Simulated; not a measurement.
**Si₂H₆ (singlet): one geometry, many settings**

Aim: run Si₂H₆ (singlet) at one geometry under a spread of methods and options, and see what each costs and gives.

Method: the settings change from run to run; program: unnamed code, Gaussian basis.

9 further runs of the same task are left out: 3 that didn't finish, 6 set aside as unsound or not needed.

## Step 1: The system

The geometry is a PBE0/def2-TZVP stationary point (not a proven minimum).

8 atoms, charge 0, spin multiplicity 1.

Atoms are counted from 1 here; the program's logs count them from 0.

Bond lengths: Si1–Si2 2.340 Å, Si1–H3 1.488 Å, Si1–H4 1.488 Å, Si1–H5 1.488 Å, Si2–H6 1.488 Å, Si2–H7 1.488 Å, Si2–H8 1.488 Å. Angles: Si2–Si1–H3 110.3°, Si2–Si1–H4 110.3°, Si2–Si1–H5 110.3°, H3–Si1–H4 108.6°, H3–Si1–H5 108.6°, H4–Si1–H5 108.6°, Si1–Si2–H6 110.3°, Si1–Si2–H7 110.3°, Si1–Si2–H8 110.3°, H6–Si2–H7 108.6°, H6–Si2–H8 108.6°, H7–Si2–H8 108.6°.

As a file:

```tsv
atom	x (Å)	y (Å)	z (Å)
Si1	-1.1701	-0.0047	-0.0001
Si2	1.1701	0.0047	0.0001
H3	-1.6920	1.3883	0.0086
H4	-1.6836	-0.7120	1.2037
H5	-1.6834	-0.6968	-1.2128
H6	1.6920	-1.3883	-0.0086
H7	1.6834	0.6968	1.2128
H8	1.6836	0.7120	-1.2037
```

## Step 2: CISDT/STO-3G

Contents of in.yaml:

```yaml
crystal:
  periodic: [false, false, false]
  atoms:
    - {symbol: Si, position_ang: [-1.170100, -0.004737, -0.000105]}
    - {symbol: Si, position_ang: [1.170100, 0.004737, 0.000105]}
    - {symbol: H, position_ang: [-1.691983, 1.388317, 0.008571]}
    - {symbol: H, position_ang: [-1.683587, -0.711953, 1.203728]}
    - {symbol: H, position_ang: [-1.683432, -0.696845, -1.212752]}
    - {symbol: H, position_ang: [1.691983, -1.388317, -0.008571]}
    - {symbol: H, position_ang: [1.683432, 0.696845, 1.212752]}
    - {symbol: H, position_ang: [1.683587, 0.711953, -1.203728]}
basis:
  gaussian: {orbitals: STO-3G}
correlation: {active_space: {ras: {orbitals: [7, 0, 7], electrons: 14, max_holes: 3, max_particles: 3}, fixed_orbitals: true}}
```

On the command line:

```sh
> dft run in.yaml --threads 1 --pin off --events-out ev --progress --plain --max-ram 2393MiB
```

What it wrote:

```text
Functional definition: HF
  name "HF"
  cite "Fock, Z. Phys. 61, 126 (1930) doi:10.1007/BF01340294"
  parent pbe
  exchange = exact_x
  correlation = 0
264 factors; integrals over basis functions are off by at most 3.5e-5 eV
mean field evaluation 1: about -15637.7595 eV, gradient 9.3e0 eV
mean field evaluation 2: about -15637.7772 eV, gradient 9.2e0 eV
mean field evaluation 4: about -15638.1940 eV, gradient 3.6e-1 eV
mean field evaluation 8: about -15638.1945 eV, gradient 5.9e-7 eV
mean field -15638.19452812 eV, -574.6930489596 hartree, gradient 6.7e-6 eV, S^2 0.000000; 0 other end points of the search recorded, 0 dependent functions left out
reference -15638.19452812 eV, -574.6930489596 hartree; 17, 17 occupied and 7, 7 virtual orbitals, 264 factors
state -15641.36769282 eV, -574.8096606113 hartree
Total energy: -15641.36769282 eV, -574.8096606113 hartree
```

Run time: 0.84 s. Hardware: 1 thread of Arm Neoverse V1, shared host.

From the report: 12,296 determinants.

## Step 3: BCCD on RHF/cc-pVDZ

in.yaml: that of step 2 with these lines changed.

```diff
@@ -12,3 +12,5 @@
 basis:
-  gaussian: {orbitals: STO-3G}
-correlation: {active_space: {ras: {orbitals: [7, 0, 7], electrons: 14, max_holes: 3, max_particles: 3}, fixed_orbitals: true}}
+  gaussian: {orbitals: cc-pVDZ}
+magnetization: {spin_polarized: false}
+correlation: {method: bccd, electrons: outside_noble_gas, diis_vectors: 12}
+scf: {omitted_lower_state_checks: [cluster_reference]}
```

The command is unchanged.

What it wrote, shortened:

```text
Functional definition: HF
  name "HF"
  cite "Fock, Z. Phys. 61, 126 (1930) doi:10.1007/BF01340294"
  parent pbe
[...]
622 factors; integrals over basis functions are off by at most 1.0e-3 eV
[...]
mean field -15819.03876563 eV, -581.3389521074 hartree, gradient 7.3e-7 eV, S^2 0.000000; 0 other end points of the search recorded, 0 dependent functions left out
10 core orbitals not correlated: weight in the atoms' cores, before any rotation towards them, 1.000 or more for the frozen orbitals, at most 0.000 for the correlated occupied ones
reference -15819.03876563 eV, -581.3389521074 hartree; 7, 7 occupied and 49, 49 virtual orbitals, 622 factors
second order -5.83083200 eV of doubles, -0.00000000 eV of singles
cycle   1  -6.88487805 eV  change    -1.1e0 eV  update   7.4e-2
[...]
cycle   8  -7.23445885 eV  change   -1.6e-5 eV  update   7.0e-6
Total energy: -15826.27322448 eV, -581.6048135665 hartree
Checks for a lower state left out: cluster_reference
```

Wall time 1.1 s (1 thread of Arm Neoverse V1, shared host).

From the report: correlation -7.2345 eV; largest double amplitude 0.04.

## Step 4: CISD/STO-3G

in.yaml: that of step 3 with these lines changed.

```diff
@@ -12,5 +12,5 @@
 basis:
-  gaussian: {orbitals: cc-pVDZ}
-magnetization: {spin_polarized: false}
-correlation: {method: bccd, electrons: outside_noble_gas, diis_vectors: 12}
-scf: {omitted_lower_state_checks: [cluster_reference]}
+  gaussian: {orbitals: STO-3G}
+correlation: {active_space: {ras: {orbitals: [17, 0, 7], electrons: 34, max_holes: 2, max_particles: 2}, fixed_orbitals: true}}
+accuracy: high
+scf: {lower_state_search: off}
```

Launched as before.

What it wrote:

```text
Functional definition: HF
  name "HF"
  cite "Fock, Z. Phys. 61, 126 (1930) doi:10.1007/BF01340294"
  parent pbe
  exchange = exact_x
  correlation = 0
these checks for a lower state are left out or cut short: stability, starts, cluster_reference, orbital_swaps, neighbouring_geometries, increment
435 factors; integrals over basis functions are off by at most 1.0e-8 eV
mean field evaluation 1: about -15637.7868 eV, gradient 9.3e0 eV
mean field evaluation 2: about -15637.7781 eV, gradient 9.2e0 eV
mean field evaluation 4: about -15638.1948 eV, gradient 3.6e-1 eV
mean field evaluation 8: about -15638.1949 eV, gradient 9.0e-6 eV
mean field -15638.19485900 eV, -574.6930611189 hartree, gradient 1.5e-8 eV, S^2 0.000000; 0 other end points of the search recorded, 0 dependent functions left out
reference -15638.19485900 eV, -574.6930611189 hartree; 17, 17 occupied and 7, 7 virtual orbitals, 435 factors
state -15641.49843300 eV, -574.8144652243 hartree
Total energy: -15641.49843300 eV, -574.8144652243 hartree
Checks for a lower state left out: stability, starts, cluster_reference, orbital_swaps, neighbouring_geometries, increment
```

It took 0.85 s on 1 thread of Arm Neoverse V1, shared host.

From the report: 5,264 determinants.

## Step 5: MP2 on RHF/cc-pVDZ

in.yaml: that of step 4 with these lines changed.

```diff
@@ -12,5 +12,4 @@
 basis:
-  gaussian: {orbitals: STO-3G}
-correlation: {active_space: {ras: {orbitals: [17, 0, 7], electrons: 34, max_holes: 2, max_particles: 2}, fixed_orbitals: true}}
-accuracy: high
-scf: {lower_state_search: off}
+  gaussian: {orbitals: cc-pVDZ, fitting: {mean_field: def2-universal-jkfit}}
+magnetization: {spin_polarized: false}
+correlation: {method: mp2, electrons: valence}
```

Same command.

What it wrote:

```text
Functional definition: HF
  name "HF"
  cite "Fock, Z. Phys. 61, 126 (1930) doi:10.1007/BF01340294"
  parent pbe
  exchange = exact_x
  correlation = 0
364 factors; integrals over basis functions are off by at most 3.4e-1 eV
mean field evaluation 1: about -15818.0410 eV, gradient 1.3e1 eV
mean field evaluation 2: about -15818.9434 eV, gradient 3.6e0 eV
mean field evaluation 4: about -15819.0382 eV, gradient 1.3e-1 eV
mean field -15819.03834509 eV, -581.3389366527 hartree, gradient 7.4e-7 eV, S^2 0.000000; 0 other end points of the search recorded, 0 dependent functions left out
10 core orbitals not correlated: weight in the atoms' cores, before any rotation towards them, 1.000 or more for the frozen orbitals, at most 0.000 for the correlated occupied ones
reference -15819.03834509 eV, -581.3389366527 hartree; 7, 7 occupied and 49, 49 virtual orbitals, 364 factors
second order -5.81241782 eV of doubles, -0.00000000 eV of singles
Total energy: -15824.85076291 eV, -581.5525390677 hartree
```

It took 0.27 s on 1 thread of Arm Neoverse V1, shared host.

## Step 6: HF/6-31G

in.yaml: that of step 5 with these lines changed.

```diff
@@ -12,4 +12,6 @@
 basis:
-  gaussian: {orbitals: cc-pVDZ, fitting: {mean_field: def2-universal-jkfit}}
-magnetization: {spin_polarized: false}
-correlation: {method: mp2, electrons: valence}
+  gaussian: {orbitals: 6-31G}
+magnetization: {spin_polarized: true, initial_magnetization: 0}
+hamiltonian: {xc: hf}
+scf: {lower_state_search: off}
+output: {orbitals: {seedname: orbitals}}
```

Same command.

What it wrote:

```text
Functional definition: HF
  name "HF"
  cite "Fock, Z. Phys. 61, 126 (1930) doi:10.1007/BF01340294"
  parent pbe
  exchange = exact_x
  correlation = 0
these checks for a lower state are left out or cut short: stability, starts, cluster_reference, orbital_swaps, neighbouring_geometries, increment
472 factors; integrals over basis functions are off by at most 1.8e-4 eV
mean field evaluation 1: about -15815.1120 eV, gradient 6.8e0 eV
mean field evaluation 2: about -15815.1173 eV, gradient 6.9e0 eV
mean field evaluation 4: about -15815.6672 eV, gradient 1.8e-1 eV
mean field evaluation 8: about -15815.6680 eV, gradient 4.4e-4 eV
mean field -15815.66797589 eV, -581.2150778691 hartree, gradient 2.6e-6 eV, S^2 0.000000; 0 other end points of the search recorded, 0 dependent functions left out
reference -15815.66797589 eV, -581.2150778691 hartree; 17, 17 occupied and 21, 21 virtual orbitals, 472 factors
Total energy: -15815.66797589 eV, -581.2150778691 hartree
Checks for a lower state left out: stability, starts, cluster_reference, orbital_swaps, neighbouring_geometries, increment
```

It took 0.27 s on 1 thread of Arm Neoverse V1, shared host.

From the report: ⟨S²⟩ of the determinant 0.000 (pure singlet: 0.00).

## Step 7: MP2 on RHF/STO-3G

in.yaml: that of step 6 with these lines changed.

```diff
@@ -12,6 +12,5 @@
 basis:
-  gaussian: {orbitals: 6-31G}
-magnetization: {spin_polarized: true, initial_magnetization: 0}
-hamiltonian: {xc: hf}
-scf: {lower_state_search: off}
-output: {orbitals: {seedname: orbitals}}
+  gaussian: {orbitals: STO-3G}
+magnetization: {spin_polarized: false}
+correlation: {method: mp2, electrons: all}
+accuracy: high
```

The command is unchanged.

What it wrote:

```text
Functional definition: HF
  name "HF"
  cite "Fock, Z. Phys. 61, 126 (1930) doi:10.1007/BF01340294"
  parent pbe
  exchange = exact_x
  correlation = 0
435 factors; integrals over basis functions are off by at most 1.0e-8 eV
mean field evaluation 1: about -15637.7868 eV, gradient 9.3e0 eV
mean field evaluation 2: about -15637.7781 eV, gradient 9.2e0 eV
mean field evaluation 4: about -15638.1948 eV, gradient 3.6e-1 eV
mean field evaluation 8: about -15638.1949 eV, gradient 9.0e-6 eV
mean field -15638.19485900 eV, -574.6930611189 hartree, gradient 1.5e-8 eV, S^2 0.000000; 0 other end points of the search recorded, 0 dependent functions left out
reference -15638.19485900 eV, -574.6930611189 hartree; 17, 17 occupied and 7, 7 virtual orbitals, 435 factors
second order -2.46627675 eV of doubles, -0.00000000 eV of singles
Total energy: -15640.66113575 eV, -574.7836951178 hartree
```

Run time: 0.18 s. Hardware: 1 thread of Arm Neoverse V1, shared host.

## Step 8: NEVPT4(SD)(6,4)/6-31G

in.yaml: that of step 7 with these lines changed.

```diff
@@ -12,5 +12,3 @@
 basis:
-  gaussian: {orbitals: STO-3G}
-magnetization: {spin_polarized: false}
-correlation: {method: mp2, electrons: all}
-accuracy: high
+  gaussian: {orbitals: 6-31G, point_charges: [{charge: 1.00, position_ang: [4.617, 0.878, 0.249]}]}
+correlation: {method: fic_nevpt4_sd, electrons: outside_noble_gas, active_space: {window: {electrons: 6, orbitals: 4}, states: [{multiplicity: 1, weights: [0.5, 1, 1, 0.5]}], root: 1}}
```

Launched as before.

What it wrote, shortened:

```text
Functional definition: HF
  name "HF"
  cite "Fock, Z. Phys. 61, 126 (1930) doi:10.1007/BF01340294"
  parent pbe
[...]
863 factors; integrals over basis functions are off by at most 8.3e-8 eV
[...]
mean field -15815.85382515 eV, -581.2219077036 hartree, gradient 2.2e-6 eV, S^2 0.000000; 0 other end points of the search recorded, 0 dependent functions left out
reference -15815.85382515 eV, -581.2219077036 hartree; 17, 17 occupied and 21, 21 virtual orbitals, 863 factors
state -15815.70100274 eV, -581.2162915835 hartree
state -15807.68946490 eV, -580.9218729982 hartree
state -15806.55031475 eV, -580.8800100025 hartree
state -15806.23906462 eV, -580.8685717711 hartree
state -15815.70100274 eV, -581.2162915835 hartree; corrected -15819.93747930 eV, -581.3719792257 hartree
state -15807.68946490 eV, -580.9218729982 hartree; corrected -15812.15525927 eV, -581.0859879144 hartree
[...]
state -15806.50605644 eV, -580.8783835395 hartree
state -15815.69107914 eV, -581.2159268981 hartree; corrected -15819.93617391 eV, -581.3719312534 hartree
state -15807.47634984 eV, -580.9140411644 hartree; corrected -15812.18954315 eV, -581.0872478239 hartree
state -15806.59284847 eV, -580.8815730878 hartree; corrected -15811.59424503 eV, -581.0653710212 hartree
state -15806.50605644 eV, -580.8783835395 hartree; corrected -15811.56651228 eV, -581.0643518616 hartree
state -15815.69107914 eV, -581.2159268981 hartree; corrected -15819.93617391 eV, -581.3719312534 hartree
state -15807.47634984 eV, -580.9140411644 hartree; corrected -15812.18954315 eV, -581.0872478239 hartree
state -15806.59284847 eV, -580.8815730878 hartree; corrected -15811.59424503 eV, -581.0653710212 hartree
state -15806.50605644 eV, -580.8783835395 hartree; corrected -15811.56651228 eV, -581.0643518616 hartree
WARN: the results are in doubt because another end's mean lies 0.014 eV lower, and its corrected mean 0.097 eV higher
Total energy: -15812.18954315 eV, -581.0872478239 hartree
In doubt: another end's mean lies 0.014 eV lower, and its corrected mean 0.097 eV higher
```

Wall time 3.4 s (1 thread of Arm Neoverse V1, shared host).

From the report: 16 determinants; active occupations (of the averaged states) 1.83, 1.68, 1.67, 0.82. The program marks this result as in doubt; its last lines say why.

## Step 9: CCSD on UHF/cc-pVDZ

in.yaml: that of step 8 with these lines changed.

```diff
@@ -12,3 +12,4 @@
 basis:
-  gaussian: {orbitals: 6-31G, point_charges: [{charge: 1.00, position_ang: [4.617, 0.878, 0.249]}]}
-correlation: {method: fic_nevpt4_sd, electrons: outside_noble_gas, active_space: {window: {electrons: 6, orbitals: 4}, states: [{multiplicity: 1, weights: [0.5, 1, 1, 0.5]}], root: 1}}
+  gaussian: {orbitals: cc-pVDZ}
+magnetization: {spin_polarized: true, initial_magnetization: 0}
+correlation: {method: ccsd, electrons: outside_noble_gas}
```

The command is unchanged.

What it wrote, shortened:

```text
Functional definition: HF
  name "HF"
  cite "Fock, Z. Phys. 61, 126 (1930) doi:10.1007/BF01340294"
  parent pbe
[...]
622 factors; integrals over basis functions are off by at most 1.0e-3 eV
[...]
mean field -15819.03876563 eV, -581.3389521074 hartree, gradient 2.4e-6 eV, S^2 0.000000; 0 other end points of the search recorded, 0 dependent functions left out
10 core orbitals not correlated: weight in the atoms' cores, before any rotation towards them, 1.000 or more for the frozen orbitals, at most 0.000 for the correlated occupied ones
reference -15819.03876563 eV, -581.3389521074 hartree; 7, 7 occupied and 49, 49 virtual orbitals, 622 factors
second order -5.83083201 eV of doubles, -0.00000000 eV of singles
cycle   1  -6.87131023 eV  change    -1.0e0 eV  update   7.4e-2
[...]
cycle   8  -7.24041708 eV  change   -1.0e-5 eV  update   6.0e-6
Total energy: -15826.27918271 eV, -581.6050325273 hartree
```

It took 1.8 s on 1 thread of Arm Neoverse V1, shared host.

From the report: ⟨S²⟩ of the determinant 0.000 (pure singlet: 0.00); correlation -7.2404 eV; T1 0.012; largest double amplitude 0.04.

## Step 10: MRCISD+Q(8,5)/6-31G

in.yaml: that of step 9 with these lines changed.

```diff
@@ -12,4 +12,3 @@
 basis:
-  gaussian: {orbitals: cc-pVDZ}
-magnetization: {spin_polarized: true, initial_magnetization: 0}
-correlation: {method: ccsd, electrons: outside_noble_gas}
+  gaussian: {orbitals: 6-31G}
+correlation: {method: fic_mrcisd_q, electrons: valence, active_space: {window: {electrons: 8, orbitals: 5}, states: [{multiplicity: 1, weights: [1, 1]}]}}
```

Same command.

What it wrote, shortened:

```text
Functional definition: HF
  name "HF"
  cite "Fock, Z. Phys. 61, 126 (1930) doi:10.1007/BF01340294"
  parent pbe
[...]
863 factors; integrals over basis functions are off by at most 8.3e-8 eV
[...]
mean field -15815.66827230 eV, -581.2150887622 hartree, gradient 2.3e-6 eV, S^2 0.000000; 0 other end points of the search recorded, 0 dependent functions left out
reference -15815.66827230 eV, -581.2150887622 hartree; 17, 17 occupied and 21, 21 virtual orbitals, 863 factors
state -15815.66661571 eV, -581.2150278836 hartree
state -15806.51389361 eV, -580.8786715503 hartree
contracted CI cycle   1: correlation 0.00000000 eV, 0.0000000000 hartree, residual 1.34e1 eV
contracted CI cycle   2: correlation -3.69923624 eV, -0.1359444244 hartree, residual 2.28e0 eV
contracted CI cycle   3: correlation -3.83254000 eV, -0.1408432470 hartree, residual 5.91e-1 eV
[...]
contracted CI cycle   2: correlation -3.98912251 eV, -0.1465975484 hartree, residual 2.67e0 eV
contracted CI cycle   3: correlation -4.18126727 eV, -0.1536587379 hartree, residual 6.53e-1 eV
contracted CI cycle   4: correlation -4.19234569 eV, -0.1540658626 hartree, residual 1.81e-1 eV
contracted CI cycle   5: correlation -4.19332898 eV, -0.1541019975 hartree, residual 6.38e-2 eV
contracted CI cycle   6: correlation -4.19346040 eV, -0.1541068272 hartree, residual 2.27e-2 eV
contracted CI cycle   7: correlation -4.19347827 eV, -0.1541074839 hartree, residual 8.93e-3 eV
contracted CI cycle   8: correlation -4.19348122 eV, -0.1541075925 hartree, residual 3.34e-3 eV
contracted CI cycle   9: correlation -4.19348160 eV, -0.1541076063 hartree, residual 1.25e-3 eV
contracted CI cycle  10: correlation -4.19348164 eV, -0.1541076080 hartree, residual 3.97e-4 eV
state -15806.51389361 eV, -580.8786715503 hartree; corrected -15811.24909767 eV, -581.0526870898 hartree
Total energy: -15815.56016560 eV, -581.2111159140 hartree
```

It took 3.2 s on 1 thread of Arm Neoverse V1, shared host.

From the report: 13 determinants; active occupations (of the averaged states) 2.00, 2.00, 2.00, 1.50, 0.50.

## Step 11: All runs side by side

Where basis and cores are those of an earlier RCCSDT(Q)/cc-pVDZ run (-15826.4807 eV), and the state is the same kind, the miss against it is given. † marks a result that the program doubts.

```tsv
level	correlated	functions	energy (eV)	from RCCSDT(Q) (meV)	time
CISDT/STO-3G	outside noble gas	24	-15641.3677		0.84 s
BCCD on RHF/cc-pVDZ	outside noble gas	66	-15826.2732	207.5	1.1 s
CISD/STO-3G	all	24	-15641.4984		0.85 s
MP2 on RHF/cc-pVDZ	valence	66	-15824.8508	1629.9	0.27 s
HF/6-31G		38	-15815.6680		0.27 s
MP2 on RHF/STO-3G	all	24	-15640.6611		0.18 s
NEVPT4(SD)(6,4)/6-31G (excited root 1 of an average, beside a point charge) †	outside noble gas	38	-15812.1895		3.4 s
CCSD on UHF/cc-pVDZ	outside noble gas	66	-15826.2792	201.5	1.8 s
MRCISD+Q(8,5)/6-31G (mean of several states)	valence	38	-15815.5602		3.2 s
```

## Step 12: Summary of results

```
quantity                                                                                 value
    runs                                                                                     9
quickest                                                             MP2 on RHF/STO-3G, 0.18 s
 slowest  NEVPT4(SD)(6,4)/6-31G (excited root 1 of an average, beside a point charge) †, 3.4 s
```

Total energies in different bases, with other cores or another treatment of relativity can't be set against each other. NEVPT4(SD)(6,4)/6-31G (excited root 1 of an average, beside a point charge) † took 19 times as long as MP2 on RHF/STO-3G; the jobs differ in more than the method. Among the correlated runs with a miss given, it spans +202 to +1630 meV.
